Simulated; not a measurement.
Rock-salt YN, treated with HSE06 (plane waves, PAW).

Run with plane-wave cutoff 500 eV, 10×10×10 k mesh, Fermi–Dirac smearing 0.05 eV, scalar-relativistic PAW data made under PBE.

Computed at the level's own relaxed cell.

Estimate the volume per atom, equilibrium lattice constant a and band gap that the calculation returns.


* **volume per atom**: 14.54 Å³/atom
* **equilibrium lattice constant a**: 4.882 Å
* **band gap**: 1.08 eV (on the SCF k mesh)

Measured, for comparison: equilibrium volume per atom 14.5 Å³/atom, lattice constant a 4.877 Å (temperature not stated, no zero-point or thermal correction; as tabulated in Soto et al. (2007), arXiv:cond-mat/0703568). Computed less measured: equilibrium volume per atom +0.3 %, lattice constant a +0.1 %.


Spin–orbit coupling is not included.

Static lattice: no zero-point or thermal effects.

The program is a code for electronic structure.
